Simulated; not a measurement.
# SiH₂O (singlet): B2PLYP, RKS PBE0, RPA-PBE over vertical spin and charge gaps and displaced geometries, cc-pVDZ

Aim: run SiH₂O (singlet) with these functionals over vertical spin and charge gaps and displaced geometries, and hold them against the top wave-function level at the same points.

Program: an electronic-structure code, Gaussian basis. Level of theory: cc-pVDZ, all electrons in the functionals, frozen cores in the correlation of double hybrids and RPA. These are calculated values, not measurements.

Plan: B2PLYP, RKS PBE0, RPA-PBE, at charge 0, singlet; charge 0, triplet; charge 1, doublet; displaced geometry v1; displaced geometry v2 (not every functional at every point).

26 further runs of the same task are left out: 10 for a known fault of the program, 9 that didn't finish, 7 set aside as unsound or not needed.

## Step 1: The geometry

The geometry is a PBE0/def2-TZVP stationary point (not a proven minimum).

4 atoms, charge 0, spin multiplicity 1.

Atoms are counted from 1 here; the program's logs count them from 0.

Bond lengths: Si1–O2 1.657 Å, Si1–H3 1.532 Å, O2–H4 0.961 Å. Angles: O2–Si1–H3 94.4°, Si1–O2–H4 114.2°.

No dispersion term is added.

The geometry shown and the zero of energy belong to the point charge 0, singlet. The yardstick, UCCSD(T), and other wave-function levels (R restricted, U unrestricted, valence and pair active spaces) come from earlier runs.

## Step 2: B2PLYP, charge 0, singlet

in.yaml

```yaml
crystal:
  periodic: [false, false, false]
  atoms:
    - {symbol: Si, position_ang: [0.000000, -0.118572, 0.606157]}
    - {symbol: O, position_ang: [0.000000, 0.162082, -1.027349]}
    - {symbol: H, position_ang: [0.000000, 1.366569, 0.980666]}
    - {symbol: H, position_ang: [0.000000, -0.635437, -1.563283]}
basis:
  gaussian: {orbitals: cc-pVDZ}
magnetization: {spin_polarized: true, initial_magnetization: 0}
hamiltonian: {xc: {name: B2PLYP}}
correlation: {electrons: outside_noble_gas}
```

The run is started by

```
$ dft run in.yaml --threads 1 --pin off --events-out ev --progress --plain --max-ram 2393MiB
```

The program printed:

```text
Functional definition: B2PLYP
  name "B2PLYP"
  cite "Grimme, J. Chem. Phys. 124, 034108 (2006) doi:10.1063/1.2148954"
  cite "Becke, Phys. Rev. A 38, 3098 (1988) doi:10.1103/PhysRevA.38.3098"
  cite "Lee, Yang & Parr, Phys. Rev. B 37, 785 (1988) doi:10.1103/PhysRevB.37.785"
  parameter a = 0.53
  parameter c = 0.27
  exchange = (1 - a)*b88_x + a*exact_x
  correlation = (1 - c)*lyp_c + c*(mp2_os + mp2_ss)
400 factors; integrals over basis functions are off by at most 1.4e-3 eV
mean field evaluation 1: about -9945.9512 eV, gradient 2.9e1 eV
mean field evaluation 2: about -9945.9697 eV, gradient 2.9e1 eV
mean field evaluation 4: about -9948.8953 eV, gradient 1.7e0 eV
mean field evaluation 8: about -9948.9137 eV, gradient 3.9e-2 eV
mean field evaluation 16: about -9948.9138 eV, gradient 1.6e-5 eV
mean field -9948.91377073 eV, -365.6158374582 hartree, gradient 2.0e-6 eV, S^2 0.000000; 2 other end points of the search recorded, 0 dependent functions left out
6 core orbitals not correlated: weight in the atoms' cores, before any rotation towards them, 1.000 or more for the frozen orbitals, at most 0.000 for the correlated occupied ones
reference -9948.91388325 eV, -365.6158415933 hartree; 6, 6 occupied and 30, 30 virtual orbitals, 400 factors
second order -9.24776062 eV of doubles, -0.00000000 eV of singles
Total energy: -9951.41077862 eV, -365.7076008056 hartree
```

Wall time 1.8 s (1 thread of Arm Neoverse V1, shared host).

From the report: ⟨S²⟩ of the determinant 0.000 (pure singlet: 0.00).

## Step 3: B2PLYP, charge 0, triplet

Changes to in.yaml since step 2:

```diff
@@ -9,3 +9,3 @@
   gaussian: {orbitals: cc-pVDZ}
-magnetization: {spin_polarized: true, initial_magnetization: 0}
+magnetization: {spin_polarized: true, initial_magnetization: 2}
 hamiltonian: {xc: {name: B2PLYP}}
```

Launched as before.

The program printed (excerpt; [...] marks lines left out):

```text
Functional definition: B2PLYP
  name "B2PLYP"
  cite "Grimme, J. Chem. Phys. 124, 034108 (2006) doi:10.1063/1.2148954"
  cite "Becke, Phys. Rev. A 38, 3098 (1988) doi:10.1103/PhysRevA.38.3098"
  cite "Lee, Yang & Parr, Phys. Rev. B 37, 785 (1988) doi:10.1103/PhysRevB.37.785"
[...]
400 factors; integrals over basis functions are off by at most 1.4e-3 eV
[...]
mean field -9947.06175703 eV, -365.5477772102 hartree, gradient 3.4e-6 eV, S^2 2.005454; 0 other end points of the search recorded, 0 dependent functions left out
6 core orbitals not correlated: weight in the atoms' cores, before any rotation towards them, 1.000 or more for the frozen orbitals, at most 0.000 for the correlated occupied ones
reference -9947.06186777 eV, -365.5477812797 hartree; 7, 5 occupied and 29, 31 virtual orbitals, 400 factors
second order -8.63226361 eV of doubles, -0.00000000 eV of singles
Total energy: -9949.39257894 eV, -365.6334333356 hartree
```

It took 1.4 s on 1 thread of Arm Neoverse V1, shared host.

From the report: ⟨S²⟩ of the determinant 2.005 (pure triplet: 2.00).

From charge 0, singlet: +2.018 eV.

## Step 4: B2PLYP, charge 1, doublet

Changes to in.yaml since step 3:

```diff
@@ -9,3 +9,4 @@
   gaussian: {orbitals: cc-pVDZ}
-magnetization: {spin_polarized: true, initial_magnetization: 2}
+total_charge: 1
+magnetization: {spin_polarized: true, initial_magnetization: 1}
 hamiltonian: {xc: {name: B2PLYP}}
```

The command is unchanged.

The program printed (excerpt; [...] marks lines left out):

```text
Functional definition: B2PLYP
  name "B2PLYP"
  cite "Grimme, J. Chem. Phys. 124, 034108 (2006) doi:10.1063/1.2148954"
  cite "Becke, Phys. Rev. A 38, 3098 (1988) doi:10.1103/PhysRevA.38.3098"
  cite "Lee, Yang & Parr, Phys. Rev. B 37, 785 (1988) doi:10.1103/PhysRevB.37.785"
[...]
399 factors; integrals over basis functions are off by at most 1.4e-3 eV
[...]
mean field -9940.24659980 eV, -365.2973248015 hartree, gradient 1.2e-6 eV, S^2 0.762092; 2 other end points of the search recorded, 0 dependent functions left out
6 core orbitals not correlated: weight in the atoms' cores, before any rotation towards them, 1.000 or more for the frozen orbitals, at most 0.000 for the correlated occupied ones
reference -9940.24670897 eV, -365.2973288136 hartree; 6, 5 occupied and 30, 31 virtual orbitals, 399 factors
second order -8.80548846 eV of doubles, -0.00000000 eV of singles
Total energy: -9942.62419086 eV, -365.3846996613 hartree
```

Wall time 2.2 s (1 thread of Arm Neoverse V1, shared host).

From the report: ⟨S²⟩ of the determinant 0.762 (pure doublet: 0.75).

From charge 0, singlet: +8.787 eV.

## Step 5: B2PLYP, displaced geometry v1

in.yaml

```yaml
crystal:
  periodic: [false, false, false]
  atoms:
    - {symbol: Si, position_ang: [0.000475, -0.113484, 0.611727]}
    - {symbol: O, position_ang: [-0.000358, 0.151028, -1.032932]}
    - {symbol: H, position_ang: [0.047606, 1.414825, 0.932470]}
    - {symbol: H, position_ang: [-0.055171, -0.649996, -1.581677]}
basis:
  gaussian: {orbitals: cc-pVDZ}
magnetization: {spin_polarized: true, initial_magnetization: 0}
hamiltonian: {xc: {name: B2PLYP}}
correlation: {electrons: outside_noble_gas}
```

The command is unchanged.

The program printed (excerpt; [...] marks lines left out):

```text
Functional definition: B2PLYP
  name "B2PLYP"
  cite "Grimme, J. Chem. Phys. 124, 034108 (2006) doi:10.1063/1.2148954"
  cite "Becke, Phys. Rev. A 38, 3098 (1988) doi:10.1103/PhysRevA.38.3098"
  cite "Lee, Yang & Parr, Phys. Rev. B 37, 785 (1988) doi:10.1103/PhysRevB.37.785"
[...]
400 factors; integrals over basis functions are off by at most 1.1e-3 eV
[...]
mean field -9948.90289693 eV, -365.6154378536 hartree, gradient 1.0e-6 eV, S^2 0.000000; 2 other end points of the search recorded, 0 dependent functions left out
6 core orbitals not correlated: weight in the atoms' cores, before any rotation towards them, 1.000 or more for the frozen orbitals, at most 0.000 for the correlated occupied ones
reference -9948.90301002 eV, -365.6154420097 hartree; 6, 6 occupied and 30, 30 virtual orbitals, 400 factors
second order -9.28786245 eV of doubles, -0.00000000 eV of singles
Total energy: -9951.41073289 eV, -365.7075991251 hartree
```

Run time: 1.8 s. Hardware: 1 thread of Arm Neoverse V1, shared host.

From the report: ⟨S²⟩ of the determinant 0.000 (pure singlet: 0.00).

From charge 0, singlet: 0.000 eV.

## Step 6: B2PLYP, displaced geometry v2

in.yaml

```yaml
crystal:
  periodic: [false, false, false]
  atoms:
    - {symbol: Si, position_ang: [0.059262, -0.119218, 0.601586]}
    - {symbol: O, position_ang: [-0.105612, 0.169810, -1.020327]}
    - {symbol: H, position_ang: [-0.028992, 1.341873, 0.979508]}
    - {symbol: H, position_ang: [0.054117, -0.715403, -1.546227]}
basis:
  gaussian: {orbitals: cc-pVDZ}
magnetization: {spin_polarized: true, initial_magnetization: 0}
hamiltonian: {xc: {name: B2PLYP}}
correlation: {electrons: outside_noble_gas}
```

Same command.

The program printed (excerpt; [...] marks lines left out):

```text
Functional definition: B2PLYP
  name "B2PLYP"
  cite "Grimme, J. Chem. Phys. 124, 034108 (2006) doi:10.1063/1.2148954"
  cite "Becke, Phys. Rev. A 38, 3098 (1988) doi:10.1103/PhysRevA.38.3098"
  cite "Lee, Yang & Parr, Phys. Rev. B 37, 785 (1988) doi:10.1103/PhysRevB.37.785"
[...]
400 factors; integrals over basis functions are off by at most 1.3e-3 eV
[...]
mean field -9948.73179866 eV, -365.6091501080 hartree, gradient 2.5e-6 eV, S^2 0.000000; 2 other end points of the search recorded, 0 dependent functions left out
6 core orbitals not correlated: weight in the atoms' cores, before any rotation towards them, 1.000 or more for the frozen orbitals, at most 0.000 for the correlated occupied ones
reference -9948.73191319 eV, -365.6091543171 hartree; 6, 6 occupied and 30, 30 virtual orbitals, 400 factors
second order -9.41920979 eV of doubles, -0.00000000 eV of singles
Total energy: -9951.27509983 eV, -365.7026147024 hartree
```

Run time: 1.9 s. Hardware: 1 thread of Arm Neoverse V1, shared host.

From the report: ⟨S²⟩ of the determinant 0.000 (pure singlet: 0.00).

From charge 0, singlet: +0.136 eV.

## Step 7: RKS PBE0, charge 0, singlet

in.yaml

```yaml
crystal:
  periodic: [false, false, false]
  atoms:
    - {symbol: Si, position_ang: [0.000000, -0.118572, 0.606157]}
    - {symbol: O, position_ang: [0.000000, 0.162082, -1.027349]}
    - {symbol: H, position_ang: [0.000000, 1.366569, 0.980666]}
    - {symbol: H, position_ang: [0.000000, -0.635437, -1.563283]}
basis:
  gaussian: {orbitals: cc-pVDZ}
hamiltonian: {xc: {name: PBE0}}
```

The command is unchanged.

The program printed:

```text
Functional definition: PBE0
  name "PBE0"
  cite "Adamo & Barone, J. Chem. Phys. 110, 6158 (1999) doi:10.1063/1.478522"
  cite "Perdew, Burke & Ernzerhof, Phys. Rev. Lett. 77, 3865 (1996) doi:10.1103/PhysRevLett.77.3865"
  parent pbe
  parameter a = 0.25
  parameter kappa = 0.804
  parameter beta = 0.06672455060314922
  exchange = (1 - a)*pbe_x(kappa = kappa, mu = beta*pi^2/3) + a*exact_x
  correlation = pbe_c(beta = beta)
400 factors; integrals over basis functions are off by at most 1.4e-3 eV
mean field evaluation 1: about -9947.2652 eV, gradient 4.6e1 eV
mean field evaluation 2: about -9932.2027 eV, gradient 9.6e1 eV
mean field evaluation 4: about -9950.9824 eV, gradient 1.5e0 eV
mean field evaluation 8: about -9950.9902 eV, gradient 2.8e-2 eV
mean field -9950.99017775 eV, -365.6921440090 hartree, gradient 4.1e-5 eV, S^2 0.000000; 0 other end points of the search recorded, 0 dependent functions left out
reference -9950.99019694 eV, -365.6921447141 hartree; 12, 12 occupied and 30, 30 virtual orbitals, 400 factors
Total energy: -9950.99019694 eV, -365.6921447141 hartree
```

Wall time 0.6 s (1 thread of Arm Neoverse V1, shared host).

[end of part 1 of 2]
